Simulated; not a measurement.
# Antiferromagnetic bcc Cr: properties by level of theory

Reference values: lattice constant a 2.877 Å (measured, corrected for temperature and zero-point phonon effects; as tabulated in Levämäki et al. (2014), arXiv:1402.3671); bulk modulus 194 GPa (measured, corrected for temperature and zero-point phonon effects, our sources range from 174 to 205; as tabulated in Levämäki et al. (2014), arXiv:1402.3671); magnetic moment 0.62 μB (measured, temperature not stated, site moment; the measured ground state is an incommensurate spin density wave; as tabulated in Houchins and Viswanathan (2017), arXiv:1706.00416).

```json
[
 {"level (code)": "BLYP", "equilibrium lattice constant a (Å)": "(withheld)", "bulk modulus (GPa)": "(withheld)", "band gap (eV)": "0.00", "magnetic moment (μB)": "1.17"},
 {"level (code)": "RPBE", "equilibrium lattice constant a (Å)": "2.905", "bulk modulus (GPa)": "(withheld)", "band gap (eV)": "0.00", "magnetic moment (μB)": "(withheld)"},
 {"level (code)": "r²SCAN", "equilibrium lattice constant a (Å)": "(withheld)", "bulk modulus (GPa)": "107", "band gap (eV)": "0.00", "magnetic moment (μB)": "2.51"},
 {"level (code)": "B3LYP (VWN-RPA form)", "equilibrium lattice constant a (Å)": "(withheld)", "bulk modulus (GPa)": "91.4", "band gap (eV)": "0.00", "magnetic moment (μB)": "3.09"}
]
```

Question: What belongs in the gaps?

Answer: 
- BLYP, equilibrium lattice constant a (Å): 2.903
- BLYP, bulk modulus (GPa): 160
- RPBE, bulk modulus (GPa): 139
- RPBE, magnetic moment (μB): 1.42
- r²SCAN, equilibrium lattice constant a (Å): 2.961
- B3LYP (VWN-RPA form), equilibrium lattice constant a (Å): 3.057

Computed values are for a static lattice. A gap of zero means that the bands touch or overlap; how far they overlap is not shown. Spin-polarised runs: BLYP (opposed moments), RPBE (opposed moments), r²SCAN (opposed moments), B3LYP (VWN-RPA form) (opposed moments). BLYP, RPBE, r²SCAN, B3LYP (VWN-RPA form): the commensurate order stands in for chromium's spin-density wave, and the size of the moments varies much between levels. B3LYP (VWN-RPA form): the cell's volume is over a tenth larger than the measured one, along with a far larger moment. Magnetic moments are at each level's own relaxed cell, and they grow with the volume. Cutoffs and k meshes differ between the levels. The program's density-functional and Hartree–Fock values are scalar-relativistic unless marked +SOC, with PAW data made under PBE.

Caveats: the cell's volume is over a tenth larger than the measured one (B3LYP (VWN-RPA form)); the commensurate order stands in for chromium's spin-density wave, and the size of the moments varies much between levels (BLYP, RPBE, r²SCAN, B3LYP (VWN-RPA form)). The program's density-functional and Hartree–Fock values are scalar-relativistic unless marked +SOC, with PAW data made under PBE.
